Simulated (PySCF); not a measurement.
# 1-hexene: NMR shifts, electronic excitations and K edges in gas and solvents, part 2 of 2

PySCF 2.14.0. Atoms count from 0. The steps go on from the part before.

### Step 5. TDDFT and polarisability: wB97X-D/def2-SVPD

What the job is given:

```
{"job": {"kind": "uv", "xc": "wB97X-D", "basis": "def2-SVPD", "dynamic": true, "nstates": 6, "ntriplets": 0}, "charge": 0, "multiplicity": 1}
C     -3.303903     0.334026     0.181526
C     -2.245890     0.063648    -0.584024
C     -1.003418    -0.636693    -0.134191
C      0.252327     0.222892    -0.268831
C      1.525360    -0.491772     0.163226
C      2.772233     0.368398     0.035354
H     -3.334450     0.034790     1.234643
H     -4.178364     0.859099    -0.211796
H     -2.258989     0.386713    -1.633801
H     -0.867311    -1.555274    -0.734960
H     -1.120048    -0.966333     0.912176
H      0.123411     1.144298     0.325992
H      0.357383     0.556869    -1.317129
H      1.412834    -0.830550     1.208313
H      1.644984    -1.412050    -0.435736
H      2.693726     1.279135     0.650555
H      3.674800    -0.173049     0.356925
H      2.930952     0.689943    -1.006609
```

With the program's defaults for keys left out, this is: TDDFT wB97X-D/def2-SVPD, vertical, gas phase, core orbitals frozen in the response.

Output:

```text
coarse grid: 13960 points
cycle   1  E = -235.5473181084  dE =  5.052e-01  |g| = 2.551e-01  |ddm| = 5.592e+00
cycle   2  E = -235.5619577634  dE = -1.464e-02  |g| = 1.516e-01  |ddm| = 8.099e-01
cycle   3  E = -235.5678792849  dE = -5.922e-03  |g| = 2.491e-02  |ddm| = 2.737e-01
cycle   4  E = -235.5680732112  dE = -1.939e-04  |g| = 8.723e-03  |ddm| = 9.568e-02
cycle   5  E = -235.5680927293  dE = -1.952e-05  |g| = 2.137e-03  |ddm| = 2.156e-02
cycle   6  E = -235.5680942088  dE = -1.480e-06  |g| = 6.929e-04  |ddm| = 1.035e-02
final grid: 131712 points
cycle   7  E = -235.6087868348  dE = -9.481e-05  |g| = 3.083e-03  |ddm| = 1.464e-01
cycle   8  E = -235.6087890725  dE = -2.238e-06  |g| = 1.959e-03  |ddm| = 1.818e-02
cycle   9  E = -235.6087900093  dE = -9.369e-07  |g| = 4.581e-04  |ddm| = 4.061e-03
cycle  10  E = -235.6087900713  dE = -6.200e-08  |g| = 1.872e-04  |ddm| = 1.832e-03
cycle  11  E = -235.6087900801  dE = -8.729e-09  |g| = 2.795e-05  |ddm| = 3.687e-04
cycle  12  E = -235.6087900804  dE = -3.078e-10  |g| = 1.090e-05  |ddm| = 1.461e-04
converged SCF energy = -235.6087900804

Static polarisability (au): isotropic 76.662, principal 65.329 67.908 96.750

Singlet excitations
state   eV       nm        f      main configurations
  1   7.4462    166.5   0.50415   H->L 0.94
  2   7.5282    164.7   0.04842   H->L+2 0.55, H->L+1 0.32
  3   8.0506    154.0   0.00068   H->L+3 0.27, H->L+4 0.24, H-2->L 0.17
  4   8.1367    152.4   0.00043   H-2->L 0.35, H->L+3 0.17, H-4->L 0.14
  5   8.4241    147.2   0.01823   H->L+4 0.32, H->L+1 0.26, H->L+3 0.14
  6   8.7181    142.2   0.00304   H-1->L 0.38, H-4->L 0.24, H-3->L 0.21
```

Wall time 82 s (1 thread, shared host).

The orbitals next to the gap, with their largest atomic shares:

| orbital | eV | atoms |
| --- | --- | --- |
| HOMO−3 | -11.46 | C4 20 %, C5 17 %, C2 15 % |
| HOMO−2 | -11.07 | C4 17 %, C3 16 %, C2 12 % |
| HOMO−1 | -10.96 | C3 20 %, C4 20 %, H11 9 % |
| HOMO | -9.21 | C0 38 %, C1 34 %, C2 8 % |
| LUMO | 2.18 | C0 34 %, C1 33 %, H6 6 % |
| LUMO+1 | 2.53 | C5 18 %, C4 12 %, C3 9 % |
| LUMO+2 | 2.86 | C0 26 %, C5 12 %, H6 9 % |

With each of the 6 states as a Gaussian band of 0.4 eV half-width at 1/e, the curve within the window shown has maxima at 166 nm (ε 22,000) L/(mol cm). Beyond the last state computed it falls off for lack of states. The curve at chosen wavelengths:

(nm, ε (L/mol/cm)): (137, 152), (139, 295), (140, 386), (142, 585), (144, 760), (146, 871), (147, 907), (149, 1016), (151, 1387), (152, 1781), (154, 3243), (156, 5860), (158, 9645), (159, 11846), (161, 16342), (163, 20074), (165, 22098), (166, 22300), (168, 21103), (170, 18208), (171, 16371), (173, 12444), (175, 8756), (177, 5734), (178, 4524), (180, 2685)

Ground-state properties from the same run:

| property | computed | measured |
| --- | --- | --- |
| dipole moment (D) | 0.46 | 0.34 |
| polarisability (Å³) | 11.36 | 11.65 |
| HOMO–LUMO gap (eV) | 11.39 | – |
| −ε(HOMO) (eV) | 9.21 | – |
| C6 with itself (au) | 2442 | – |

Measured: unstated (gas or solution; conformer average); Muller, Mokrushina, Arlt, J. Chem. Eng. Data 57 (2012) 1231, supporting information; gas; NIST CCCBDB Release 22 (SRD 101), experimental polarizabilities.

### Step 6. Ultraviolet spectrum: wB97X-D/def2-SVPD in acetone

Settings changed since step 5:

```diff
@@ -1,2 +1,2 @@
-{"job": {"kind": "uv", "xc": "wB97X-D", "basis": "def2-SVPD", "dynamic": true, "nstates": 6, "ntriplets": 0}, "charge": 0, "multiplicity": 1}
+{"job": {"kind": "uv", "xc": "wB97X-D", "basis": "def2-SVPD", "solvent": "acetone", "nstates": 6, "ntriplets": 0}, "charge": 0, "multiplicity": 1}
 C     -3.303903     0.334026     0.181526
```

With the program's defaults for keys left out, this is: TDDFT wB97X-D/def2-SVPD, vertical, IEF-PCM acetone (non-equilibrium linear response), core orbitals frozen in the response.

Output:

```text
coarse grid: 13960 points
cycle   1  E = -235.5506290282  dE =  5.024e-01  |g| = 2.496e-01  |ddm| = 5.604e+00
cycle   2  E = -235.5652415026  dE = -1.461e-02  |g| = 1.415e-01  |ddm| = 8.953e-01
cycle   3  E = -235.5703969348  dE = -5.155e-03  |g| = 2.519e-02  |ddm| = 2.673e-01
cycle   4  E = -235.5706009539  dE = -2.040e-04  |g| = 8.362e-03  |ddm| = 1.277e-01
cycle   5  E = -235.5706197208  dE = -1.877e-05  |g| = 2.039e-03  |ddm| = 2.645e-02
cycle   6  E = -235.5706213625  dE = -1.642e-06  |g| = 6.273e-04  |ddm| = 1.696e-02
final grid: 131712 points
cycle   7  E = -235.6112875806  dE = -9.441e-05  |g| = 3.046e-03  |ddm| = 1.469e-01
cycle   8  E = -235.6112898841  dE = -2.303e-06  |g| = 1.819e-03  |ddm| = 1.854e-02
cycle   9  E = -235.6112906981  dE = -8.141e-07  |g| = 4.102e-04  |ddm| = 4.126e-03
cycle  10  E = -235.6112907545  dE = -5.636e-08  |g| = 1.151e-04  |ddm| = 1.989e-03
cycle  11  E = -235.6112907579  dE = -3.383e-09  |g| = 2.861e-05  |ddm| = 3.036e-04
cycle  12  E = -235.6112907582  dE = -3.413e-10  |g| = 8.239e-06  |ddm| = 1.605e-04
converged SCF energy = -235.6112907582

Static polarisability (au): isotropic 101.529, principal 90.505 94.423 119.658

Singlet excitations
state   eV       nm        f      main configurations
  1   7.2732    170.5   0.58191   H->L 0.96
  2   7.5563    164.1   0.07670   H->L+2 0.50, H->L+1 0.42
  3   7.9857    155.3   0.00111   H-2->L 0.50, H-4->L 0.26, H-5->L 0.14
  4   8.2676    150.0   0.00061   H->L+3 0.43, H->L+4 0.38
  5   8.5802    144.5   0.00496   H-1->L 0.33, H-3->L 0.22, H-4->L 0.18
  6   8.5863    144.4   0.02513   H->L+4 0.30, H->L+1 0.17, H->L+3 0.13
```

It took 70 s on 1 thread, shared host.

This run: HOMO -9.25 eV, LUMO 2.16 eV; lowest singlet 7.27 eV.

### Step 7. Ultraviolet spectrum: wB97X-D/def2-SVPD in acetonitrile

Settings changed since step 6:

```diff
@@ -1,2 +1,2 @@
-{"job": {"kind": "uv", "xc": "wB97X-D", "basis": "def2-SVPD", "solvent": "acetone", "nstates": 6, "ntriplets": 0}, "charge": 0, "multiplicity": 1}
+{"job": {"kind": "uv", "xc": "wB97X-D", "basis": "def2-SVPD", "solvent": "acetonitrile", "nstates": 6, "ntriplets": 0}, "charge": 0, "multiplicity": 1}
 C     -3.303903     0.334026     0.181526
```

With the program's defaults for keys left out, this is: TDDFT wB97X-D/def2-SVPD, vertical, IEF-PCM acetonitrile (non-equilibrium linear response), core orbitals frozen in the response.

Output:

```text
coarse grid: 13960 points
cycle   1  E = -235.5507460070  dE =  5.023e-01  |g| = 2.494e-01  |ddm| = 5.604e+00
cycle   2  E = -235.5653606778  dE = -1.461e-02  |g| = 1.412e-01  |ddm| = 9.008e-01
cycle   3  E = -235.5704934460  dE = -5.133e-03  |g| = 2.521e-02  |ddm| = 2.672e-01
cycle   4  E = -235.5706981517  dE = -2.047e-04  |g| = 8.349e-03  |ddm| = 1.296e-01
cycle   5  E = -235.5707169084  dE = -1.876e-05  |g| = 2.045e-03  |ddm| = 2.681e-02
cycle   6  E = -235.5707185729  dE = -1.664e-06  |g| = 6.273e-04  |ddm| = 1.736e-02
final grid: 131712 points
cycle   7  E = -235.6113838094  dE = -9.439e-05  |g| = 3.046e-03  |ddm| = 1.469e-01
cycle   8  E = -235.6113861151  dE = -2.306e-06  |g| = 1.816e-03  |ddm| = 1.857e-02
cycle   9  E = -235.6113869266  dE = -8.114e-07  |g| = 4.093e-04  |ddm| = 4.137e-03
cycle  10  E = -235.6113869829  dE = -5.629e-08  |g| = 1.135e-04  |ddm| = 1.999e-03
cycle  11  E = -235.6113869862  dE = -3.299e-09  |g| = 2.875e-05  |ddm| = 3.038e-04
cycle  12  E = -235.6113869865  dE = -3.469e-10  |g| = 8.178e-06  |ddm| = 1.616e-04
converged SCF energy = -235.6113869865

Static polarisability (au): isotropic 102.699, principal 91.782 95.750 120.564

Singlet excitations
state   eV       nm        f      main configurations
  1   7.2790    170.3   0.57942   H->L 0.96
  2   7.5597    164.0   0.07684   H->L+2 0.49, H->L+1 0.43
  3   7.9825    155.3   0.00109   H-2->L 0.50, H-4->L 0.26, H-5->L 0.14
  4   8.2748    149.8   0.00061   H->L+3 0.43, H->L+4 0.38
  5   8.5761    144.6   0.00454   H-1->L 0.38, H-3->L 0.24, H-4->L 0.21
  6   8.5931    144.3   0.02530   H->L+4 0.32, H->L+1 0.19, H->L+3 0.16
```

Wall time 62 s (1 thread, shared host).

Key values: HOMO -9.25 eV, LUMO 2.16 eV; lowest singlet 7.28 eV.

### Step 8. K-edge absorption: BHandHLYP/aug-pcX-1+pcseg-1

Settings changed since step 7:

```diff
@@ -1,2 +1,2 @@
-{"job": {"kind": "uv", "xc": "wB97X-D", "basis": "def2-SVPD", "solvent": "acetonitrile", "nstates": 6, "ntriplets": 0}, "charge": 0, "multiplicity": 1}
+{"job": {"kind": "xas", "xc": "BHandHLYP", "basis": {"default": "aug-pcX-1", "H": "pcseg-1"}}, "charge": 0, "multiplicity": 1}
 C     -3.303903     0.334026     0.181526
```

Method: core-valence-separated TDA BHandHLYP/aug-pcX-1 H:pcseg-1, K edges, non-relativistic, gas phase.

Output:

```text
coarse grid: 13960 points
cycle   1  E = -235.5804732598  dE =  4.961e-01  |g| = 3.208e-01  |ddm| = 4.944e+00
cycle   2  E = -235.6013616480  dE = -2.089e-02  |g| = 1.949e-01  |ddm| = 8.395e-01
cycle   3  E = -235.6107789086  dE = -9.417e-03  |g| = 4.245e-02  |ddm| = 3.188e-01
cycle   4  E = -235.6112520911  dE = -4.732e-04  |g| = 8.213e-03  |ddm| = 8.037e-02
cycle   5  E = -235.6112671724  dE = -1.508e-05  |g| = 2.930e-03  |ddm| = 1.624e-02
cycle   6  E = -235.6112692367  dE = -2.064e-06  |g| = 7.378e-04  |ddm| = 4.461e-03
final grid: 131712 points
cycle   7  E = -235.6559724031  dE = -7.787e-05  |g| = 3.437e-03  |ddm| = 5.657e-02
cycle   8  E = -235.6559730767  dE = -6.735e-07  |g| = 2.734e-03  |ddm| = 9.936e-03
cycle   9  E = -235.6559749636  dE = -1.887e-06  |g| = 4.142e-04  |ddm| = 4.494e-03
cycle  10  E = -235.6559749931  dE = -2.949e-08  |g| = 2.487e-04  |ddm| = 6.998e-04
cycle  11  E = -235.6559750079  dE = -1.475e-08  |g| = 1.569e-05  |ddm| = 2.636e-04
cycle  12  E = -235.6559750079  dE = -7.310e-11  |g| = 1.003e-05  |ddm| = 4.833e-05
converged SCF energy = -235.6559750079

C K edge
   eV          f      from atoms
  282.655   0.05226   C0
  282.682   0.07029   C1
  285.260   0.00843   C5
  285.516   0.01620   C4
  285.609   0.00944   C0
  285.611   0.00947   C2
  285.674   0.01850   C3
  285.879   0.01543   C1
  285.892   0.00784   C2
  285.954   0.02645   C5
  285.992   0.00245   C4 C0 C5
  285.992   0.02929   C0 C4
  286.009   0.04158   C5 C4
  286.050   0.02573   C3
  286.117   0.03029   C2
  286.377   0.00696   C3
  286.507   0.00269   C4
  286.553   0.00414   C5
  286.564   0.00012   C3
  286.725   0.00318   C3
  286.822   0.00352   C4
  286.824   0.00432   C0
  286.869   0.00113   C1 C2
  286.873   0.00218   C2 C1
  286.938   0.00185   C2
  286.945   0.00276   C0
  287.049   0.00072   C1
  287.123   0.00202   C4
```

Run time: 52 s. Hardware: 1 thread, shared host.

### Step 9. Side by side: NMR shifts

Shifts (ppm) of some atoms, chosen among heavy atoms and hydrogens apart, with basis size and wall time:

| run | C1 | C0 | C2 | C3 | C4 | H8 | H6 | functions | time |
| --- | --- | --- | --- | --- | --- | --- | --- | --- | --- |
| PBE0/pcSseg-1 in acetone | 152.1 | 122.0 | 40.6 | 36.9 | 27.5 | 6.22 | 5.41 | 162 | 42 s |
| PBE0/pcSseg-1 in acetonitrile | 152.2 | 122.0 | 40.6 | 36.9 | 27.6 | 6.23 | 5.42 | 162 | 44 s |

The continuum's effect on the ground state:

| solvent | ε | polarisation energy (Eh) | μ (D) |
| --- | --- | --- | --- |
| acetone | 20.49 | -0.0026 | 0.58 |
| acetonitrile | 35.69 | -0.0027 | 0.59 |

### Step 10. Side by side: electronic excitations

Excitations and ground-state properties, with basis size and wall time:

| run | lowest singlet (eV) | brightest (eV) | f | gap (eV) | α (Å³) | μ (D) | functions | time |
| --- | --- | --- | --- | --- | --- | --- | --- | --- |
| wB97X-D/def2-SVPD | 7.45 | 7.45 | 0.504 | 11.39 | 11.36 | 0.46 | 216 | 82 s |
| wB97X-D/def2-SVPD in acetone | 7.27 | 7.27 | 0.582 | 11.41 | 15.05 | 0.61 | 216 | 70 s |
| wB97X-D/def2-SVPD in acetonitrile | 7.28 | 7.28 | 0.579 | 11.41 | 15.22 | 0.62 | 216 | 62 s |

The continuum's effect on the ground state:

| solvent | ε | polarisation energy (Eh) | μ (D) |
| --- | --- | --- | --- |
| acetone | 20.49 | -0.0027 | 0.61 |
| acetonitrile | 35.69 | -0.0028 | 0.62 |

### Step 11. Results

This closing draws on all 2 parts.

| quantity | value |
| --- | --- |
| point group | C1 |
| rotational constants (main isotopes) | 13.45, 1.25, 1.23 GHz |
| 13C shifts against TMS (PBE0/pcSseg-1, acetone) | 152.1, 122.0, 40.6, 36.9, 27.5, 16.9 ppm |
| 1H shifts against TMS (PBE0/pcSseg-1, acetone, means over atoms taken as alike) | 6.22, 5.41, 5.28, 1.99, 1.21, 1.10, 1.01 ppm |
| lowest singlet (wB97X-D/def2-SVPD) | 7.45 eV (167 nm), f = 0.504 |
| C K edge | first line 282.65 eV, strongest 282.68 eV (f = 0.070) |
| range of the shift of C1 | 152.1 to 152.2 ppm |
| range of the lowest singlet | 7.27 to 7.45 eV |

What this shows: C1 (alkene CH) lies farthest downfield among carbon, at 152.1 ppm; as expected for a trigonal carbon in a double bond. H8 (hydrogen on an alkene CH) lies farthest downfield among hydrogen, at 6.22 ppm; a vinylic proton, deshielded by the sp2 carbon and the C=C anisotropy. At PBE0/pcSseg-1: The widest tensor belongs to C1: span 247 ppm, with a paramagnetic part of -222 ppm. The first singlet state (HOMO→LUMO 0.94) lies at 7.45 eV and is bright. The dipole moment, 0.46 D, compares with 0.34 D measured (one conformer here). The polarisability is 2 % below the measured 11.65 Å³. At the C edge the strongest single line lifts a 1s electron of C1 into several orbitals, led by LUMO+4 (weight 0.56), 0.0 eV above the first line. Absolute edge energies from this method are off by several eV; spacings are better. Across the 2 runs the shift of C1 moves most, between 152.1 (PBE0/pcSseg-1 in acetone) and 152.2 ppm (PBE0/pcSseg-1 in acetonitrile). Part of that comes from the computed reference. The lowest singlet runs from 7.27 eV (wB97X-D/def2-SVPD in acetone) to 7.45 eV (wB97X-D/def2-SVPD), while the orbital gap spans 11.39 to 11.41 eV. The lowest state need not be the same one in every run.
